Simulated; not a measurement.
# BeH (doublet): PBE, BLYP, r2SCAN, PBE0, B3LYP, wB97M-V, B2PLYP, RPA-PBE over vertical spin and charge gaps, cc-pVQZ, part 2 of 3

Gaussian basis; cc-pVQZ, all electrons in the functionals, frozen cores in the correlation of double hybrids and RPA. Earlier steps stand in the parts before.

## Step 16: PBE0, charge 1, triplet

in.yaml

```yaml
crystal:
  periodic: [false, false, false]
  atoms:
    - {symbol: Be, position_ang: [0.000000, 0.000000, 0.000000]}
    - {symbol: H, position_ang: [0.000000, 0.000000, 1.356000]}
basis:
  gaussian: {orbitals: cc-pVQZ}
total_charge: 1
magnetization: {spin_polarized: true, initial_magnetization: 2}
hamiltonian: {xc: {name: PBE0}}
output: {forces: true, orbitals: {seedname: orbitals}}
```

Started as:

```sh
> dft run in.yaml --threads 1 --pin off --events-out ev --progress --plain --max-ram 2393MiB
```

What it wrote, shortened:

```text
Functional definition: PBE0
  name "PBE0"
  cite "Adamo & Barone, J. Chem. Phys. 110, 6158 (1999) doi:10.1063/1.478522"
  cite "Perdew, Burke & Ernzerhof, Phys. Rev. Lett. 77, 3865 (1996) doi:10.1103/PhysRevLett.77.3865"
  parent pbe
[...]
252 factors; their error is unknown
[...]
mean field -401.95268839 eV, -14.7714888449 hartree, gradient 5.7e-5 eV, S^2 2.000004; 0 other end points of the search recorded, 0 dependent functions left out
[...]
reference -401.95272032 eV, -14.7714900183 hartree; 3, 1 occupied and 82, 84 virtual orbitals, 252 factors
Total energy: -401.95272032 eV, -14.7714900183 hartree
Atom 0 at     0.000000     0.000000     0.000000 Å, force     0.000000     0.000000    -3.968692 eV/Å
Atom 1 at     0.000000     0.000000     1.356000 Å, force    -0.000000    -0.000000     3.968692 eV/Å
Dipole moment:     0.000000     0.000000     0.433695 e Å
```

Wall time 0.57 s (1 thread of Intel Xeon Platinum 8488C, shared host).

From the report: ⟨S²⟩ of the determinant 2.000 (pure triplet: 2.00).

From charge 0, doublet: +12.383 eV.

The fields below are evaluated on a grid from the run's orbitals.

Frontier orbitals at PBE0/cc-pVQZ (alpha spin), with the share of their density that lies nearest to each atom:

| orbital | energy (eV) | lies on |
| --- | --- | --- |
| HOMO | -13.29 | Be1 95 % |
| LUMO | -9.23 | Be1 84 %; H2 16 % |

ELF in a plane through or near 2 of the atoms.

Values, 10 rows by 14 columns:
```
0.00 0.00 0.00 0.00 0.00 0.00 0.00 0.00 0.00 0.00 0.00 0.00 0.00 0.00
0.00 0.00 0.05 0.30 0.52 0.45 0.06 0.00 0.00 0.00 0.00 0.00 0.00 0.00
0.00 0.02 0.56 0.93 0.97 0.87 0.12 0.01 0.02 0.03 0.00 0.00 0.00 0.00
0.00 0.34 0.98 1.00 1.00 0.79 0.09 0.25 0.70 0.85 0.40 0.02 0.00 0.00
0.02 0.71 1.00 1.00 0.69 0.16 0.05 0.87 1.00 1.00 0.92 0.22 0.00 0.00
0.03 0.76 1.00 1.00 0.41 0.66 0.20 0.84 1.00 1.00 0.95 0.30 0.00 0.00
0.01 0.57 1.00 1.00 0.96 0.28 0.04 0.68 0.97 0.99 0.76 0.10 0.00 0.00
0.00 0.11 0.91 0.99 0.99 0.90 0.12 0.05 0.18 0.30 0.07 0.00 0.00 0.00
0.00 0.01 0.33 0.78 0.91 0.79 0.11 0.01 0.00 0.00 0.00 0.00 0.00 0.00
0.00 0.00 0.00 0.03 0.08 0.07 0.01 0.00 0.00 0.00 0.00 0.00 0.00 0.00
```
The map spans 6.6 Å across and 5.2 Å up, centred on the molecule. Atoms in the plane (x, y in Å): Be1 (-0.7, 0.0), H2 (0.7, 0.0).

log10 of the density (e/Å³) in the same plane.

Ten even steps from ' ' (-4.0) to '@' (1.1):
```
            ..............                              
        ....::::::::::::::......                        
    ....::::::::--------::::::......                    
  ....::::--------====--------::::::....                
  ....::------==========----------::::::....            
..::::----======++++++============------::::..          
..::::--====++++++++++++++++++++++======--::....        
..::----==++++++******++++++******++++====--::..        
::::--====++++****##%%%%##****####****++==--::::..      
::----==++++******##@@@@%%############++====--::..      
::----==++++******%%@@@@%%############**====--::..      
::::--====++++****######******####****++==--::::..      
..::----==++++++********++++********++====--::..        
..::::--====++++++++++++++++++++++++====--::....        
..::::----======++++++============------::::..          
  ....::------==========----------::::::....            
  ....::::--------====--------::::::::..                
    ....::::::::--------::::::......                    
        ....::::::::::::........                        
            ..............                              
```
The map spans 6.6 Å across and 5.2 Å up, centred on the molecule. Atoms in the plane (x, y in Å): Be1 (-0.7, 0.0), H2 (0.7, 0.0).

On the surface of density 0.002 e/bohr³ the electrostatic potential runs from 5.59 to 10.86 V.

The spin density lies nearest to Be1 59 %; H2 41 %.

## Step 17: B3LYP, charge 0, doublet

in.yaml

```yaml
crystal:
  periodic: [false, false, false]
  atoms:
    - {symbol: Be, position_ang: [0.000000, 0.000000, 0.000000]}
    - {symbol: H, position_ang: [0.000000, 0.000000, 1.356000]}
basis:
  gaussian: {orbitals: cc-pVQZ}
magnetization: {spin_polarized: true, initial_magnetization: 1}
hamiltonian: {xc: {name: B3LYP}}
```

The command is unchanged.

What it wrote, shortened:

```text
Functional definition: B3LYP
  name "B3LYP"
  cite "Stephens, Devlin, Chabalowski & Frisch, J. Phys. Chem. 98, 11623 (1994) doi:10.1021/j100096a001"
  cite "Becke, Phys. Rev. A 38, 3098 (1988) doi:10.1103/PhysRevA.38.3098"
  cite "Lee, Yang & Parr, Phys. Rev. B 37, 785 (1988) doi:10.1103/PhysRevB.37.785"
  cite "Vosko, Wilk & Nusair, Can. J. Phys. 58, 1200 (1980) doi:10.1139/p80-159"
[...]
252 factors; their error is unknown
[...]
mean field -415.45054225 eV, -15.2675258252 hartree, gradient 1.3e-5 eV, S^2 0.751218; 0 other end points of the search recorded, 0 dependent functions left out
reference -415.45072599 eV, -15.2675325776 hartree; 3, 2 occupied and 82, 83 virtual orbitals, 252 factors
Total energy: -415.45072599 eV, -15.2675325776 hartree
```

Run time: 0.51 s. Hardware: 1 thread of Intel Xeon Platinum 8488C, shared host.

From the report: ⟨S²⟩ of the determinant 0.751 (pure doublet: 0.75).

## Step 18: B3LYP, charge 0, quartet

Edit in.yaml of step 17 so:

```diff
@@ -7,3 +7,3 @@
   gaussian: {orbitals: cc-pVQZ}
-magnetization: {spin_polarized: true, initial_magnetization: 1}
+magnetization: {spin_polarized: true, initial_magnetization: 3}
 hamiltonian: {xc: {name: B3LYP}}
```

The command is unchanged.

What it wrote, shortened:

```text
Functional definition: B3LYP
  name "B3LYP"
  cite "Stephens, Devlin, Chabalowski & Frisch, J. Phys. Chem. 98, 11623 (1994) doi:10.1021/j100096a001"
  cite "Becke, Phys. Rev. A 38, 3098 (1988) doi:10.1103/PhysRevA.38.3098"
  cite "Lee, Yang & Parr, Phys. Rev. B 37, 785 (1988) doi:10.1103/PhysRevB.37.785"
  cite "Vosko, Wilk & Nusair, Can. J. Phys. 58, 1200 (1980) doi:10.1139/p80-159"
[...]
252 factors; their error is unknown
[...]
mean field -409.45671069 eV, -15.0472565781 hartree, gradient 2.3e-5 eV, S^2 3.750006; 1 other end points of the search recorded, 0 dependent functions left out
reference -409.45692733 eV, -15.0472645396 hartree; 4, 1 occupied and 81, 84 virtual orbitals, 252 factors
Total energy: -409.45692733 eV, -15.0472645396 hartree
```

Wall time 0.69 s (1 thread of Intel Xeon Platinum 8488C, shared host).

From the report: ⟨S²⟩ of the determinant 3.750 (pure quartet: 3.75).

From charge 0, doublet: +5.994 eV.

## Step 19: B3LYP, charge 1, singlet

Edit in.yaml of step 18 so:

```diff
@@ -7,3 +7,3 @@
   gaussian: {orbitals: cc-pVQZ}
-magnetization: {spin_polarized: true, initial_magnetization: 3}
+total_charge: 1
 hamiltonian: {xc: {name: B3LYP}}
```

The command is unchanged.

What it wrote, shortened:

```text
Functional definition: B3LYP
  name "B3LYP"
  cite "Stephens, Devlin, Chabalowski & Frisch, J. Phys. Chem. 98, 11623 (1994) doi:10.1021/j100096a001"
  cite "Becke, Phys. Rev. A 38, 3098 (1988) doi:10.1103/PhysRevA.38.3098"
  cite "Lee, Yang & Parr, Phys. Rev. B 37, 785 (1988) doi:10.1103/PhysRevB.37.785"
  cite "Vosko, Wilk & Nusair, Can. J. Phys. 58, 1200 (1980) doi:10.1139/p80-159"
[...]
252 factors; their error is unknown
[...]
mean field -406.94862077 eV, -14.9550859737 hartree, gradient 8.7e-6 eV, S^2 0.000000; 0 other end points of the search recorded, 0 dependent functions left out
reference -406.94878575 eV, -14.9550920364 hartree; 2, 2 occupied and 83, 83 virtual orbitals, 252 factors
Total energy: -406.94878575 eV, -14.9550920364 hartree
```

Wall time 0.36 s (1 thread of Intel Xeon Platinum 8488C, shared host).

From charge 0, doublet: +8.502 eV.

## Step 20: B3LYP, charge 1, triplet

Edit in.yaml of step 19 so:

```diff
@@ -8,2 +8,3 @@
 total_charge: 1
+magnetization: {spin_polarized: true, initial_magnetization: 2}
 hamiltonian: {xc: {name: B3LYP}}
```

Same command.

What it wrote, shortened:

```text
Functional definition: B3LYP
  name "B3LYP"
  cite "Stephens, Devlin, Chabalowski & Frisch, J. Phys. Chem. 98, 11623 (1994) doi:10.1021/j100096a001"
  cite "Becke, Phys. Rev. A 38, 3098 (1988) doi:10.1103/PhysRevA.38.3098"
  cite "Lee, Yang & Parr, Phys. Rev. B 37, 785 (1988) doi:10.1103/PhysRevB.37.785"
  cite "Vosko, Wilk & Nusair, Can. J. Phys. 58, 1200 (1980) doi:10.1139/p80-159"
[...]
252 factors; their error is unknown
[...]
mean field -402.80555081 eV, -14.8028309607 hartree, gradient 3.8e-5 eV, S^2 2.000008; 0 other end points of the search recorded, 0 dependent functions left out
reference -402.80575898 eV, -14.8028386111 hartree; 3, 1 occupied and 82, 84 virtual orbitals, 252 factors
Total energy: -402.80575898 eV, -14.8028386111 hartree
```

Run time: 0.5 s. Hardware: 1 thread of Intel Xeon Platinum 8488C, shared host.

From the report: ⟨S²⟩ of the determinant 2.000 (pure triplet: 2.00).

From charge 0, doublet: +12.645 eV.

## Step 21: wB97M-V, charge 0, doublet

in.yaml

```yaml
crystal:
  periodic: [false, false, false]
  atoms:
    - {symbol: Be, position_ang: [0.000000, 0.000000, 0.000000]}
    - {symbol: H, position_ang: [0.000000, 0.000000, 1.356000]}
basis:
  gaussian: {orbitals: cc-pVQZ}
magnetization: {spin_polarized: true, initial_magnetization: 1}
hamiltonian: {xc: {name: wB97M-V}}
output: {orbitals: {seedname: orbitals}}
```

Launched as before.

What it wrote, shortened:

```text
Functional definition: wB97M-V
  name "wB97M-V"
  cite "Mardirossian & Head-Gordon, J. Chem. Phys. 144, 214110 (2016) doi:10.1063/1.4952647"
  cite "Becke, J. Chem. Phys. 107, 8554 (1997) doi:10.1063/1.475007"
  cite "Vydrov & Van Voorhis, J. Chem. Phys. 133, 244103 (2010) doi:10.1063/1.3521275"
  # Of w^i u^j: cxij and so on, Table III.
[...]
  gx(w, u) = 1 - cx + cx01*u + cx10*w
[...]
      + integral(e_c_pw_mod_opposite_spin*gos(b97_w_opposite, b97_u_opposite)) + vv10(b, c)
252 factors; their error is unknown
88 factors; integrals over basis functions are off by at most 3.3e-5 eV
[...]
mean field -414.63242111 eV, -15.2374604278 hartree, gradient 2.1e-5 eV, S^2 0.750528; 0 other end points of the search recorded, 0 dependent functions left out
reference -414.63246030 eV, -15.2374618680 hartree; 3, 2 occupied and 82, 83 virtual orbitals, 252 factors
Total energy: -414.63246030 eV, -15.2374618680 hartree
```

It took 1.3 s on 1 thread of Intel Xeon Platinum 8488C, shared host.

From the report: ⟨S²⟩ of the determinant 0.751 (pure doublet: 0.75).

## Step 22: wB97M-V, charge 0, quartet

Edit in.yaml of step 21 so:

```diff
@@ -7,3 +7,3 @@
   gaussian: {orbitals: cc-pVQZ}
-magnetization: {spin_polarized: true, initial_magnetization: 1}
+magnetization: {spin_polarized: true, initial_magnetization: 3}
 hamiltonian: {xc: {name: wB97M-V}}
```

The command is unchanged.

What it wrote, shortened:

```text
Functional definition: wB97M-V
  name "wB97M-V"
  cite "Mardirossian & Head-Gordon, J. Chem. Phys. 144, 214110 (2016) doi:10.1063/1.4952647"
  cite "Becke, J. Chem. Phys. 107, 8554 (1997) doi:10.1063/1.475007"
  cite "Vydrov & Van Voorhis, J. Chem. Phys. 133, 244103 (2010) doi:10.1063/1.3521275"
  # Of w^i u^j: cxij and so on, Table III.
[...]
  gx(w, u) = 1 - cx + cx01*u + cx10*w
[...]
      + integral(e_c_pw_mod_opposite_spin*gos(b97_w_opposite, b97_u_opposite)) + vv10(b, c)
252 factors; their error is unknown
88 factors; integrals over basis functions are off by at most 3.3e-5 eV
[...]
mean field -408.62154151 eV, -15.0165646769 hartree, gradient 2.0e-5 eV, S^2 3.750010; 1 other end points of the search recorded, 0 dependent functions left out
reference -408.62157690 eV, -15.0165659773 hartree; 4, 1 occupied and 81, 84 virtual orbitals, 252 factors
Total energy: -408.62157690 eV, -15.0165659773 hartree
```

Run time: 2.2 s. Hardware: 1 thread of Intel Xeon Platinum 8488C, shared host.

From the report: ⟨S²⟩ of the determinant 3.750 (pure quartet: 3.75).

From charge 0, doublet: +6.011 eV.

## Step 23: wB97M-V, charge 1, singlet

Edit in.yaml of step 22 so:

```diff
@@ -7,3 +7,3 @@
   gaussian: {orbitals: cc-pVQZ}
-magnetization: {spin_polarized: true, initial_magnetization: 3}
+total_charge: 1
 hamiltonian: {xc: {name: wB97M-V}}
```

Launched as before.

What it wrote, shortened:

```text
Functional definition: wB97M-V
  name "wB97M-V"
  cite "Mardirossian & Head-Gordon, J. Chem. Phys. 144, 214110 (2016) doi:10.1063/1.4952647"
  cite "Becke, J. Chem. Phys. 107, 8554 (1997) doi:10.1063/1.475007"
  cite "Vydrov & Van Voorhis, J. Chem. Phys. 133, 244103 (2010) doi:10.1063/1.3521275"
  # Of w^i u^j: cxij and so on, Table III.
[...]
  gx(w, u) = 1 - cx + cx01*u + cx10*w
[...]
      + integral(e_c_pw_mod_opposite_spin*gos(b97_w_opposite, b97_u_opposite)) + vv10(b, c)
252 factors; their error is unknown
88 factors; integrals over basis functions are off by at most 3.3e-5 eV
[...]
mean field -406.52653082 eV, -14.9395744540 hartree, gradient 4.0e-5 eV, S^2 0.000000; 0 other end points of the search recorded, 0 dependent functions left out
reference -406.52656797 eV, -14.9395758192 hartree; 2, 2 occupied and 83, 83 virtual orbitals, 252 factors
Total energy: -406.52656797 eV, -14.9395758192 hartree
```

Run time: 0.87 s. Hardware: 1 thread of Intel Xeon Platinum 8488C, shared host.

From charge 0, doublet: +8.106 eV.

## Step 24: wB97M-V, charge 1, triplet

Edit in.yaml of step 23 so:

```diff
@@ -8,3 +8,4 @@
 total_charge: 1
+magnetization: {spin_polarized: true, initial_magnetization: 2}
 hamiltonian: {xc: {name: wB97M-V}}
-output: {orbitals: {seedname: orbitals}}
+output: {forces: true, orbitals: {seedname: orbitals}}
```

Same command.

What it wrote:

```text
Functional definition: wB97M-V
  name "wB97M-V"
  cite "Mardirossian & Head-Gordon, J. Chem. Phys. 144, 214110 (2016) doi:10.1063/1.4952647"
  cite "Becke, J. Chem. Phys. 107, 8554 (1997) doi:10.1063/1.475007"
  cite "Vydrov & Van Voorhis, J. Chem. Phys. 133, 244103 (2010) doi:10.1063/1.3521275"
  # Of w^i u^j: cxij and so on, Table III.
  parameter omega = 0.3/bohr
  parameter cx = 0.15
  parameter cx01 = 1.007
  parameter cx10 = 0.259
  parameter css00 = 0.443
  parameter css04 = -1.437
  parameter css10 = -4.535
  parameter css20 = -3.390
  parameter css43 = 4.278
  parameter cos00 = 1.000
  parameter cos10 = 1.358
  parameter cos20 = 2.924
  parameter cos21 = -8.812
  parameter cos60 = -1.390
  parameter cos61 = 9.142
  parameter b = 6.0
  parameter c = 0.01
  gx(w, u) = 1 - cx + cx01*u + cx10*w
  gss(w, u) = css00 + css04*u^4 + css10*w + css20*w^2 + css43*w^4*u^3
  gos(w, u) = cos00 + cos10*w + (cos20 + cos21*u)*w^2 + (cos60 + cos61*u)*w^6
  exchange = spin_sum(e_x_unif_sr(omega)*gx(b97_w, b97_u_x)) + cx*exact_x_sr(omega) + exact_x_lr(omega)
  correlation = spin_sum(e_c_pw_mod_same_spin*gss(b97_w, b97_u_same))
      + integral(e_c_pw_mod_opposite_spin*gos(b97_w_opposite, b97_u_opposite)) + vv10(b, c)
252 factors; their error is unknown
88 factors; integrals over basis functions are off by at most 3.3e-5 eV
mean field evaluation 1: about -401.9881 eV, gradient 4.0e0 eV
mean field evaluation 2: about -402.1103 eV, gradient 7.9e-1 eV
mean field evaluation 4: about -402.1193 eV, gradient 1.9e-1 eV
mean field evaluation 8: about -402.1128 eV, gradient 2.9e-3 eV
mean field -402.11281605 eV, -14.7773734281 hartree, gradient 4.6e-5 eV, S^2 2.000008; 0 other end points of the search recorded, 0 dependent functions left out
the calculation of the forces begins
reference -402.11285564 eV, -14.7773748830 hartree; 3, 1 occupied and 82, 84 virtual orbitals, 252 factors
Total energy: -402.11285564 eV, -14.7773748830 hartree
Atom 0 at     0.000000     0.000000     0.000000 Å, force     0.000000     0.000000    -4.161943 eV/Å
Atom 1 at     0.000000     0.000000     1.356000 Å, force    -0.000000     0.000000     4.161943 eV/Å
Dipole moment:     0.000000     0.000000     0.389831 e Å
```

It took 1.5 s on 1 thread of Intel Xeon Platinum 8488C, shared host.

From the report: ⟨S²⟩ of the determinant 2.000 (pure triplet: 2.00).

From charge 0, doublet: +12.520 eV.

## Step 25: B2PLYP, charge 0, doublet

in.yaml

```yaml
crystal:
  periodic: [false, false, false]
  atoms:
    - {symbol: Be, position_ang: [0.000000, 0.000000, 0.000000]}
    - {symbol: H, position_ang: [0.000000, 0.000000, 1.356000]}
basis:
  gaussian: {orbitals: cc-pVQZ}
magnetization: {spin_polarized: true, initial_magnetization: 1}
hamiltonian: {xc: {name: B2PLYP}}
correlation: {electrons: outside_noble_gas}
```

Launched as before.

What it wrote, shortened:

```text
Functional definition: B2PLYP
  name "B2PLYP"
  cite "Grimme, J. Chem. Phys. 124, 034108 (2006) doi:10.1063/1.2148954"
  cite "Becke, Phys. Rev. A 38, 3098 (1988) doi:10.1103/PhysRevA.38.3098"
  cite "Lee, Yang & Parr, Phys. Rev. B 37, 785 (1988) doi:10.1103/PhysRevB.37.785"
[...]
509 factors; integrals over basis functions are off by at most 1.3e-3 eV
[...]
mean field -414.30266327 eV, -15.2253420506 hartree, gradient 3.3e-6 eV, S^2 0.751894; 0 other end points of the search recorded, 0 dependent functions left out
1 core orbitals not correlated: weight in the atoms' cores, before any rotation towards them, 1.000 or more for the frozen orbitals, at most 0.000 for the correlated occupied ones
reference -414.30278057 eV, -15.2253463614 hartree; 2, 1 occupied and 82, 83 virtual orbitals, 509 factors
second order -1.17357248 eV of doubles, -0.00000000 eV of singles
Total energy: -414.61964514 eV, -15.2369909195 hartree
```

Wall time 0.75 s (1 thread of Intel Xeon Platinum 8488C, shared host).

From the report: ⟨S²⟩ of the determinant 0.752 (pure doublet: 0.75).

[end of part 2 of 3]
